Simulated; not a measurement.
**PN: shape, modes and thermochemistry**

What shape does PN take? The plan is to relax it, check the end point by its vibrations and derive ideal-gas thermochemistry, and look at its orbitals and charge.

The runs use an electronic-structure code, Gaussian basis; RKS PBE0-D4/def2-TZVP.

The runs, in order: relaxation at PBE-D4/def2-SVP; relaxation at PBE0-D4/def2-TZVP; harmonic vibrations at the same level; a single point in def2-TZVPP for the fields.

**The experiment to reproduce.**

Liu, Meijer, Perez-Rios, Phys. Chem. Chem. Phys. 22 (2020) 24191 reports, for the gas of NP: dipole moment 2.7514 D.

The results are compared with them further down.

### Step 1. The system as given

SMILES `N#P`, 2 atoms, charge 0, spin multiplicity 1.

Atoms are counted from 1 here; the program's logs count them from 0.

Bond lengths: N1–P2 1.491 Å.

Geometry (Å):

```
atom    x (Å)    y (Å)    z (Å)
  N1  0.00000  0.00000  0.00000
  P2  0.00000  0.00000  1.49087
```

The start is a force-field geometry with small random shifts, so a cheaper pass at PBE-D4/def2-SVP comes first.

### Step 2. Optimising with PBE-D4/def2-SVP (cheap first pass)

The input, in.yaml:

```yaml
crystal:
  periodic: [false, false, false]
  atoms:
    - {symbol: N, position_ang: [0.000000, 0.000000, 0.000000]}
    - {symbol: P, position_ang: [0.000000, 0.000000, 1.490866]}
basis:
  gaussian: {orbitals: def2-SVP}
hamiltonian: {xc: pbe, dispersion: d4}
relax: {f_tol: 0.03, max_steps: 200}
```

Started as:

```sh
> dft run in.yaml --threads 2 --pin off --events-out ev --progress --plain --max-ram 22528MiB --backend cpu
```

What it wrote, cut to the lines that bear on the results:

```text
Functional definition: PBE
  name "PBE"
  cite "Perdew, Burke & Ernzerhof, Phys. Rev. Lett. 77, 3865 (1996) doi:10.1103/PhysRevLett.77.3865"
  parent pbe
[...]
379 factors; their error is unknown
[...]
mean field -10767.43810726 eV, -395.6960520102 hartree, gradient 1.4e-5 eV, S^2 0.000000; 0 other end points of the search recorded, 0 dependent functions left out
[...]
reference -10767.43812444 eV, -395.6960526414 hartree; 11, 11 occupied and 21, 21 virtual orbitals, 379 factors
relax step   1: F+E_penalty+E_count = -10767.46076102 eV  Δ(F+E_penalty+E_count) = +0.000e0 eV  max|allowed force component| = 1.291e0 eV/Å  Δτ_max = 0.0000 Å  (25 SCF iters, accepted)
[...]
relax step   2: F+E_penalty+E_count = -10767.47059721 eV  Δ(F+E_penalty+E_count) = -9.836e-3 eV  max|allowed force component| = 5.552e-1 eV/Å  Δτ_max = 0.0054 Å  (23 SCF iters, accepted)
[...]
relax step   3: F+E_penalty+E_count = -10767.47294274 eV  Δ(F+E_penalty+E_count) = -2.346e-3 eV  max|allowed force component| = 2.013e-2 eV/Å  Δτ_max = 0.0041 Å  (23 SCF iters, accepted)
379 factors; their error is unknown
[...]
mean field -10767.45030143 eV, -395.6965001377 hartree, gradient 7.9e-5 eV, S^2 0.000000; 1 other end points of the search recorded, 0 dependent functions left out
[...]
reference -10767.45031859 eV, -395.6965007681 hartree; 11, 11 occupied and 21, 21 virtual orbitals, 379 factors
Total energy: -10767.47295989 eV, -395.6973328207 hartree
Atom 0 at     0.000000     0.000000    -0.009457 Å, force     0.000000    -0.000000    -0.020126 eV/Å
Atom 1 at    -0.000000    -0.000000     1.500323 Å, force    -0.000000     0.000000     0.020126 eV/Å
Dipole moment:     0.000000    -0.000000     0.485561 e Å
```

Run time: 0.71 s. Hardware: 2 threads of AMD EPYC 7R13, shared host.

Relaxation path:

```
step  energy from step 1 (eV)  largest force component (eV/Å)
   1                   0.0000                          1.2907
   2                  -0.0098                          0.5552
   3                  -0.0122                          0.0201
```

The bond:

```
 bond  before (Å)  after (Å)  change (Å)
N1–P2       1.491      1.510      +0.019
```

### Step 3. Relaxation at PBE0-D4/def2-TZVP

The input, in.yaml:

```yaml
crystal:
  periodic: [false, false, false]
  atoms:
    - {symbol: N, position_ang: [0.000000, 0.000000, -0.009457]}
    - {symbol: P, position_ang: [-0.000000, -0.000000, 1.500323]}
basis:
  gaussian: {orbitals: def2-TZVP}
hamiltonian: {xc: pbe0, dispersion: d4}
relax: {f_tol: 0.005, max_steps: 150}
```

The command is unchanged.

What it wrote, cut to the lines that bear on the results:

```text
Functional definition: PBE0
  name "PBE0"
  cite "Adamo & Barone, J. Chem. Phys. 110, 6158 (1999) doi:10.1063/1.478522"
  cite "Perdew, Burke & Ernzerhof, Phys. Rev. Lett. 77, 3865 (1996) doi:10.1103/PhysRevLett.77.3865"
  parent pbe
[...]
437 factors; their error is unknown
[...]
mean field -10772.91469028 eV, -395.8973127238 hartree, gradient 6.2e-5 eV, S^2 0.000000; 0 other end points of the search recorded, 0 dependent functions left out
[...]
reference -10772.91470607 eV, -395.8973133044 hartree; 11, 11 occupied and 57, 57 virtual orbitals, 437 factors
relax step   1: F+E_penalty+E_count = -10772.93322981 eV  Δ(F+E_penalty+E_count) = +0.000e0 eV  max|allowed force component| = 2.020e0 eV/Å  Δτ_max = 0.0000 Å  (26 SCF iters, accepted)
[...]
relax step   4: F+E_penalty+E_count = -10772.96474671 eV  Δ(F+E_penalty+E_count) = +1.402e-5 eV  max|allowed force component| = 7.116e-2 eV/Å  Δτ_max = 0.0009 Å  (29 SCF iters, rejected (line search))
[...]
relax step   5: F+E_penalty+E_count = -10772.96478182 eV  Δ(F+E_penalty+E_count) = -2.109e-5 eV  max|allowed force component| = 4.750e-6 eV/Å  Δτ_max = 0.0004 Å  (18 SCF iters, accepted)
437 factors; their error is unknown
mean field -10772.94622757 eV, -395.8984716980 hartree, gradient 6.3e-5 eV, S^2 0.000000; 1 other end points of the search recorded, 0 dependent functions left out
[...]
reference -10772.94624328 eV, -395.8984722752 hartree; 11, 11 occupied and 57, 57 virtual orbitals, 437 factors
Total energy: -10772.96479753 eV, -395.8991541314 hartree
Atom 0 at    -0.000000    -0.000000     0.005728 Å, force    -0.000000    -0.000000     0.000005 eV/Å
Atom 1 at     0.000000     0.000000     1.485138 Å, force     0.000000     0.000000    -0.000005 eV/Å
Dipole moment:     0.000000    -0.000000     0.592076 e Å
```

Wall time 2 s (2 threads of AMD EPYC 7R13, shared host).

Step by step:

```
step  energy from step 1 (eV)  largest force component (eV/Å)
   1                   0.0000                          2.0199
   2                  -0.0259                          0.8836
   3                  -0.0315                          0.0553
   4                  -0.0315                          0.0712
   5                  -0.0316                          0.0000
```

The bond:

```
 bond  before (Å)  after (Å)  change (Å)
N1–P2       1.510      1.479      -0.030
```

Mulliken charges of the relaxed molecule (report file):

```
atom  value (e)
  N1      -0.26
  P2       0.26
```

### Step 4. Harmonic vibrations

The input, in.yaml:

```yaml
crystal:
  periodic: [false, false, false]
  atoms:
    - {symbol: N, position_ang: [-0.000000, -0.000000, 0.005728]}
    - {symbol: P, position_ang: [0.000000, 0.000000, 1.485138]}
basis:
  gaussian: {orbitals: def2-TZVP}
hamiltonian: {xc: pbe0, dispersion: d4}
phonons: {temperatures: {t_min: 298.15, t_max: 900, t_step: 200}}
```

The command is unchanged.

What it wrote, cut to the lines that bear on the results:

```text
Functional definition: PBE0
  name "PBE0"
  cite "Adamo & Barone, J. Chem. Phys. 110, 6158 (1999) doi:10.1063/1.478522"
  cite "Perdew, Burke & Ernzerhof, Phys. Rev. Lett. 77, 3865 (1996) doi:10.1103/PhysRevLett.77.3865"
  parent pbe
[...]
437 factors; their error is unknown
[...]
mean field -10772.94622757 eV, -395.8984716981 hartree, gradient 5.9e-5 eV, S^2 0.000000; 0 other end points of the search recorded, 0 dependent functions left out
[...]
reference -10772.94624328 eV, -395.8984722753 hartree; 11, 11 occupied and 57, 57 virtual orbitals, 437 factors
[...]
437 factors; their error is unknown
mean field -10772.94622757 eV, -395.8984716981 hartree, gradient 1.2e-6 eV, S^2 0.000000; 0 other end points of the search recorded, 0 dependent functions left out
[...]
reference -10772.94624328 eV, -395.8984722753 hartree; 11, 11 occupied and 57, 57 virtual orbitals, 437 factors
[...]
437 factors; their error is unknown
mean field -10772.94600360 eV, -395.8984634673 hartree, gradient 1.2e-6 eV, S^2 0.000000; 0 other end points of the search recorded, 0 dependent functions left out
[...]
reference -10772.94601932 eV, -395.8984640448 hartree; 11, 11 occupied and 57, 57 virtual orbitals, 437 factors
[...]
437 factors; their error is unknown
mean field -10772.94599921 eV, -395.8984633061 hartree, gradient 1.2e-6 eV, S^2 0.000000; 0 other end points of the search recorded, 0 dependent functions left out
[...]
reference -10772.94601491 eV, -395.8984638830 hartree; 11, 11 occupied and 57, 57 virtual orbitals, 437 factors
Total energy: -10772.96479753 eV, -395.8991541314 hartree
Atom 0 at     0.000000     0.000000     0.005728 Å, force     0.000000    -0.000000     0.000037 eV/Å
Atom 1 at     0.000000     0.000000     1.485138 Å, force    -0.000000     0.000000    -0.000037 eV/Å
Dipole moment:    -0.000000    -0.000000     0.592078 e Å
Vibrations: 1428.44 cm⁻¹, zero-point energy 0.088552 eV
```

It took 5 s on 2 threads of AMD EPYC 7R13, shared host.

Motions are named by where the mode's potential energy lies. The modes, unscaled (a negative number is an imaginary wavenumber):

```
mode  cm⁻¹       motion
   1  1428  P–N stretch
```

Ideal gas, rigid rotor and harmonic oscillator at 298.15 K and 1 bar, with symmetry number 1:

```
                term            value
   zero-point energy     2.0 kcal/mol
          H(298) − E     4.1 kcal/mol
entropy, translation  156.3 J/(mol K)
   entropy, rotation   54.5 J/(mol K)
  entropy, vibration    0.1 J/(mol K)
      entropy, total  210.9 J/(mol K)
```

### Step 5. Orbitals, density and potential

The input, in.yaml:

```yaml
crystal:
  periodic: [false, false, false]
  atoms:
    - {symbol: N, position_ang: [-0.000000, -0.000000, 0.005728]}
    - {symbol: P, position_ang: [0.000000, 0.000000, 1.485138]}
basis:
  gaussian: {orbitals: def2-TZVPP}
hamiltonian: {xc: pbe0, dispersion: d4}
output: {orbitals: {seedname: orbitals}}
```

Same command.

What it wrote:

```text
Functional definition: PBE0
  name "PBE0"
  cite "Adamo & Barone, J. Chem. Phys. 110, 6158 (1999) doi:10.1063/1.478522"
  cite "Perdew, Burke & Ernzerhof, Phys. Rev. Lett. 77, 3865 (1996) doi:10.1103/PhysRevLett.77.3865"
  parent pbe
  parameter a = 0.25
  parameter kappa = 0.804
  parameter beta = 0.06672455060314922
  exchange = (1 - a)*pbe_x(kappa = kappa, mu = beta*pi^2/3) + a*exact_x
  correlation = pbe_c(beta = beta)
455 factors; their error is unknown
mean field evaluation 1: about -10762.4169 eV, gradient 6.9e1 eV
mean field evaluation 2: about -10692.8851 eV, gradient 1.5e2 eV
mean field evaluation 4: about -10772.9262 eV, gradient 3.1e0 eV
mean field evaluation 8: about -10772.9414 eV, gradient 2.2e-2 eV
mean field -10772.94873852 eV, -395.8985639737 hartree, gradient 3.2e-5 eV, S^2 0.000000; 0 other end points of the search recorded, 0 dependent functions left out
reference -10772.94875422 eV, -395.8985645508 hartree; 11, 11 occupied and 62, 62 virtual orbitals, 455 factors
Total energy: -10772.96730847 eV, -395.8992464069 hartree
```

It took 0.35 s on 2 threads of AMD EPYC 7R13, shared host.

Orbitals, density, ELF and potential are computed afterwards from the orbital file.

Frontier orbitals at PBE0-D4/def2-TZVPP, with the share of their density that lies nearest to each atom:

```
orbital  energy (eV)           lies on
   HOMO        -9.25  N1 69 %; P2 31 %
   LUMO        -2.31  P2 64 %; N1 36 %
```

ELF in a plane through or near 2 of the atoms.

Ten even steps from '0' (0.00) to '9' (0.96):
```
0000000000000000000000000000
0000000000000001110000000000
0000000000001222232221000000
0000000111122334555554210000
0000001122223445566665420000
0000113444445556778888752000
0000346777666777789999875100
0002568998877874226999997210
0003679999557862431899998420
0003789997216845883579998520
0003789997426845783479998520
0003679999447851642799998420
0002568898777874236999997210
0000346777666776779999875100
0000113444445556778888752000
0000001122223445566665320000
0000000111122334555554210000
0000000000001222232221000000
0000000000000000100000000000
0000000000000000000000000000
```
The map spans 6.7 Å across and 5.2 Å up, centred on the molecule. Atoms in the plane (x, y in Å): N1 (-0.7, 0.0), P2 (0.7, 0.0).

On the surface of density 0.002 e/bohr³ the electrostatic potential runs, from the 1st to the 99th percentile, from -1.60 V near N1 to 1.38 V near P2.

### Step 6. Summary of results

```
                  quantity            value
               point group              C∞v
                     steps            3 + 5
shift from the start (rms)          0.006 Å
              total energy   -10772.9648 eV
           dispersion term          -19 meV
             dipole moment           2.84 D
                wavenumber        1428 cm⁻¹
         zero-point energy     2.0 kcal/mol
       entropy at 298.15 K  210.9 J/(mol K)
                HOMO, LUMO  -9.25, -2.31 eV
```

**Reading.** The atoms moved 0.006 Å (rms) from the start; N1–P2 went from 1.491 to 1.479 Å. All wavenumbers are real, so the end point is a minimum. The stiffest mode, 1428 cm⁻¹, is a P–N stretch. The largest Mulliken charge, +0.26 e, sits on P2. The HOMO lies mostly on N1 69 %; P2 31 % and the LUMO on P2 64 %; N1 36 %.

A measured value is 2.7514 D (Liu, Meijer, Perez-Rios, Phys. Chem. Chem. Phys. 22 (2020) 24191). The calculated dipole of 2.84 D is off by +0.09 D.
